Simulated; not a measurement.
According to r²SCAN (plane waves, PAW), BeTe in the zinc blende structure (F-43m) relaxes to a = 5.657 Å. Be has 4 nearest neighbours from 2.45 Å (tetrahedral); Te has 4 nearest neighbours from 2.45 Å (tetrahedral). Its formation energy from the elements is -0.47 eV/atom, with no fitted shifts.

It is gapped at this level: 2.38 eV (indirect). The valence maximum lies at Γ and the conduction minimum at X (3 equivalent valleys). Electrons at the band edge weigh 0.25, 0.25, 2.1 mₑ (principal values).

The bulk modulus is 593 kbar. The relaxed-ion elastic constants in GPa are C11 = 101, C12 = 38.3, C44 = 52.3. The elastic constants imply a Debye temperature near 340 K.

Measured, for comparison: gap (eV) 2.80 [temperature not stated; as given in arXiv:1807.05623] against 2.38 (no spin–orbit coupling); a (Å) 5.626 [temperature not stated; as given in Fabio Bernardini, Maria Peressi, Vincenzo Fiorentini, Physical review. B, Condensed matter (2000), arXiv:cond-mat/0007180] against 5.657; B₀ (GPa) 67.0 [room temperature; as given in arXiv:2303.01780] against 59.3. The calculation is for a static lattice.

Symmetry was held in the r²SCAN relaxation. The volume moved by 29 % from the start of the relaxation. The references are the lowest solids computed at this level, not always the standard phases. Scalar-relativistic: spin–orbit coupling is off unless named, which matters more the heavier the elements.

Potentials: the later of the program's two PAW sets.
